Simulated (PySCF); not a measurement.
# N2H (dinitrogen monohydride): USVWN5/def2-TZVPPD

Aim: the vertical doublet–quartet gap of N2H (dinitrogen monohydride) at USVWN5/def2-TZVPPD, from 2 runs. Input form: a Python script.

The calculation is run with PySCF 2.14.0.

1 further run of the same task is left out (set aside as unsound or not needed).

### Step 1. The molecule

N2H has 3 atoms, charge 0, and is taken as a doublet. As SMILES, `[N]=N`. Geometry: relaxed at PBE0-D4/def2-TZVP.

Bond lengths: N1–N2 1.165 Å, N2–H3 1.057 Å. Angles: N1–N2–H3 117.5°.

### Step 2. The energy at USVWN5/def2-TZVPPD

The input, run.py:

```python
# dinitrogen monohydride
from pyscf import gto, dft

system = gto.Mole()
system.atom = '''
N      1.342707    -1.146535     0.616391
N     -0.507694    -0.411412    -0.321442
H     -0.835013     1.557947    -0.294948
'''
system.verbose = 4
system.spin = 1
system.unit = 'bohr'
system.max_memory = 1860
system.charge = 0
system.basis = 'def2-tzvppd'
system.build()

mf = dft.UKS(system, xc='svwn')
mf.grids.level = 5
mf.conv_tol = 1e-10
mf.kernel()
if not mf.converged:
    mf = mf.newton().run(mf.mo_coeff, mf.mo_occ)

etot = mf.e_tot
print(f'total energy: {etot:.8f} hartree')
```

Launch:

```console
$ OMP_NUM_THREADS=1 python run.py
```

The program printed:

```text
PySCF version 2.14.0

[INPUT] num. atoms = 3
[INPUT] num. electrons = 15
[INPUT] charge = 0
[INPUT] spin (= nelec alpha-beta = 2S) = 1
[INPUT] symmetry False subgroup None
[INPUT] Mole.unit = bohr
[INPUT] Symbol           X                Y                Z      unit          X                Y                Z       unit  Magmom
[INPUT]  1 N      0.710529945343  -0.606720193522   0.326180070216 AA    1.342707000000  -1.146535000000   0.616391000000 Bohr   0.0
[INPUT]  2 N     -0.268660094921  -0.217709854699  -0.170099781033 AA   -0.507694000000  -0.411412000000  -0.321442000000 Bohr   0.0
[INPUT]  3 H     -0.441869850422   0.824430048221  -0.156079760006 AA   -0.835013000000   1.557947000000  -0.294948000000 Bohr   0.0

nuclear repulsion = 27.71968585865
number of shells = 33
number of NR pGTOs = 123
number of NR cGTOs = 91
basis = def2-tzvppd
ecp = {}

******** <class 'pyscf.dft.uks.UKS'> ********
method = UKS
initial guess = minao
damping factor = 0
level_shift factor = 0
DIIS = <class 'pyscf.scf.diis.CDIIS'>
diis_start_cycle = 1
diis_space = 8
diis_damp = 0
SCF conv_tol = 1e-10
SCF conv_tol_grad = None
SCF max_cycles = 50
direct_scf = True
direct_scf_tol = 1e-13
number electrons alpha = 8  beta = 7
XC library pyscf.dft.libxc version 7.0.0
    S. Lehtola, C. Steigemann, M. J.T. Oliveira, and M. A.L. Marques.,  SoftwareX 7, 1–5 (2018)
XC functionals = svwn
    P. A. M. Dirac.,  Math. Proc. Cambridge Philos. Soc. 26, 376 (1930)
    F. Bloch.,  Z. Phys. 57, 545 (1929)
    S. H. Vosko, L. Wilk, and M. Nusair.,  Can. J. Phys. 58, 1200 (1980)
radial grids:
    Treutler-Ahlrichs [JCP 102, 346 (1995); DOI:10.1063/1.469408] (M4) radial grids

becke partition: Becke, JCP 88, 2547 (1988); DOI:10.1063/1.454033
pruning grids: <function nwchem_prune>
grids dens level: 5
symmetrized grids: False
atomic radii adjust function: <function treutler_atomic_radii_adjust>
small_rho_cutoff = 0
Set gradient conv threshold to 1e-05
tot grids = 107768
init E= -109.362012475768
[... the frontier-level lines of each cycle are left out ...]

cycle= 1 E= -109.180929329908  delta_E= 0.181  |g|= 0.126  |ddm|= 1.17
cycle= 2 E= -109.171739208907  delta_E= 0.00919  |g|= 0.186  |ddm|= 0.289
cycle= 3 E= -109.183199724288  delta_E= -0.0115  |g|= 0.121  |ddm|= 0.178
cycle= 4 E= -109.188492603071  delta_E= -0.00529  |g|= 0.0307  |ddm|= 0.0696
cycle= 5 E= -109.188882239927  delta_E= -0.00039  |g|= 0.0051  |ddm|= 0.0219
cycle= 6 E= -109.188894799535  delta_E= -1.26e-05  |g|= 0.00109  |ddm|= 0.00482
cycle= 7 E= -109.188895636985  delta_E= -8.37e-07  |g|= 0.000483  |ddm|= 0.00146
cycle= 8 E= -109.188895800051  delta_E= -1.63e-07  |g|= 8.02e-05  |ddm|= 0.000558
cycle= 9 E= -109.18889580885  delta_E= -8.8e-09  |g|= 2.57e-05  |ddm|= 0.000191
cycle= 10 E= -109.188895809183  delta_E= -3.33e-10  |g|= 4.83e-06  |ddm|= 2.27e-05
cycle= 11 E= -109.188895809196  delta_E= -1.29e-11  |g|= 4.79e-07  |ddm|= 5.17e-06
Extra cycle  E= -109.188895809195  delta_E= 6.54e-13  |g|= 1.04e-06  |ddm|= 9.33e-07
converged SCF energy = -109.188895809195  <S^2> = 0.75209114  2S+1 = 2.0020901
total energy: -109.18889581 hartree
```

Wall time 7.5 s (1 thread of Arm Neoverse V2, shared host); peak memory 0.3 GiB.

### Step 3. The quartet at the same level

The input, input.xyz:

```xyz
3

N      0.710530    -0.606720     0.326180
N     -0.268660    -0.217710    -0.170100
H     -0.441870     0.824430    -0.156080
```

The input, job.py:

```python
from pyscf import gto, dft

system = gto.Mole()
system.atom = 'input.xyz'
system.basis = 'def2-tzvppd'
system.charge = 0
system.max_memory = 1860
system.verbose = 4
system.spin = 3
system.build()

calc0 = dft.UKS(system, xc='svwn')
calc0.conv_tol = 1e-10
calc0.grids.level = 5
calc0.kernel()
if not calc0.converged:
    calc0 = calc0.newton().run(calc0.mo_coeff, calc0.mo_occ)

energy = calc0.e_tot
print('E = %.10f Eh' % energy)
```

Launch:

```console
$ OMP_NUM_THREADS=1 python job.py
```

The program printed:

```text
PySCF version 2.14.0

[INPUT] num. atoms = 3
[INPUT] num. electrons = 15
[INPUT] charge = 0
[INPUT] spin (= nelec alpha-beta = 2S) = 3
[INPUT] symmetry False subgroup None
[INPUT] Mole.unit = angstrom
[INPUT] Symbol           X                Y                Z      unit          X                Y                Z       unit  Magmom
[INPUT]  1 N      0.710530000000  -0.606720000000   0.326180000000 AA    1.342707103287  -1.146534634296   0.616390867311 Bohr   0.0
[INPUT]  2 N     -0.268660000000  -0.217710000000  -0.170100000000 AA   -0.507693820626  -0.411412274579  -0.321442413789 Bohr   0.0
[INPUT]  3 H     -0.441870000000   0.824430000000  -0.156080000000 AA   -0.835013282662   1.557946908875  -0.294948453522 Bohr   0.0

nuclear repulsion = 27.7196870231311
number of shells = 33
number of NR pGTOs = 123
number of NR cGTOs = 91
basis = def2-tzvppd
ecp = {}

******** <class 'pyscf.dft.uks.UKS'> ********
method = UKS
initial guess = minao
damping factor = 0
level_shift factor = 0
DIIS = <class 'pyscf.scf.diis.CDIIS'>
diis_start_cycle = 1
diis_space = 8
diis_damp = 0
SCF conv_tol = 1e-10
SCF conv_tol_grad = None
SCF max_cycles = 50
direct_scf = True
direct_scf_tol = 1e-13
number electrons alpha = 9  beta = 6
XC library pyscf.dft.libxc version 7.0.0
    S. Lehtola, C. Steigemann, M. J.T. Oliveira, and M. A.L. Marques.,  SoftwareX 7, 1–5 (2018)
XC functionals = svwn
    P. A. M. Dirac.,  Math. Proc. Cambridge Philos. Soc. 26, 376 (1930)
    F. Bloch.,  Z. Phys. 57, 545 (1929)
    S. H. Vosko, L. Wilk, and M. Nusair.,  Can. J. Phys. 58, 1200 (1980)
radial grids:
    Treutler-Ahlrichs [JCP 102, 346 (1995); DOI:10.1063/1.469408] (M4) radial grids

becke partition: Becke, JCP 88, 2547 (1988); DOI:10.1063/1.454033
pruning grids: <function nwchem_prune>
grids dens level: 5
symmetrized grids: False
atomic radii adjust function: <function treutler_atomic_radii_adjust>
small_rho_cutoff = 0
Set gradient conv threshold to 1e-05
tot grids = 107768
init E= -109.362012575421
[... the frontier-level lines of each cycle are left out ...]


cycle= 1 E= -108.952610269347  delta_E= 0.409  |g|= 0.117  |ddm|= 1.23


cycle= 2 E= -108.952204576459  delta_E= 0.000406  |g|= 0.121  |ddm|= 0.253


cycle= 3 E= -108.943628676742  delta_E= 0.00858  |g|= 0.187  |ddm|= 0.252


cycle= 4 E= -108.960190249589  delta_E= -0.0166  |g|= 0.0205  |ddm|= 0.152


cycle= 5 E= -108.960345758892  delta_E= -0.000156  |g|= 0.00925  |ddm|= 0.0211


cycle= 6 E= -108.960378571716  delta_E= -3.28e-05  |g|= 0.00348  |ddm|= 0.0076


cycle= 7 E= -108.960384270834  delta_E= -5.7e-06  |g|= 0.000641  |ddm|= 0.00256


cycle= 8 E= -108.96038441341  delta_E= -1.43e-07  |g|= 0.00028  |ddm|= 0.000324


cycle= 9 E= -108.960384446865  delta_E= -3.35e-08  |g|= 7.5e-05  |ddm|= 0.000163


cycle= 10 E= -108.960384449542  delta_E= -2.68e-09  |g|= 5.64e-06  |ddm|= 6.59e-05


cycle= 11 E= -108.96038444955  delta_E= -7.79e-12  |g|= 5.15e-06  |ddm|= 1.15e-05


Extra cycle  E= -108.960384449343  delta_E= 2.07e-10  |g|= 2.12e-05  |ddm|= 2.15e-05
converged SCF energy = -108.960384449343  <S^2> = 3.7544755  2S+1 = 4.0022371
E = -108.9603844493 Eh
```

Wall time 7.5 s (1 thread of Arm Neoverse V2, shared host); peak memory 0.3 GiB.

### Step 4. Outcome

At USVWN5/def2-TZVPPD:

| quantity | value |
| --- | --- |
| doublet: total energy | -109.18890 Eh |
| doublet: dipole moment | 1.90 D |
| doublet: HOMO energy (highest over α and β) | -4.67 eV |
| doublet: LUMO energy (lowest over α and β) | -3.34 eV |
| doublet: ⟨S²⟩ | 0.752 |
| quartet: total energy | -108.96038 Eh |
| quartet: dipole moment | 1.06 D |
| quartet: HOMO energy (highest over α and β) | -3.38 eV |
| quartet: ⟨S²⟩ | 3.754 |
| vertical energy of the quartet above the doublet | 6.218 eV |

**Reading.** At this shape the quartet lies 6.22 eV (143 kcal/mol) above the doublet. Mulliken charges (doublet) run from -0.18 on N1 to +0.20 on H3; in a basis this large or diffuse they mean little.
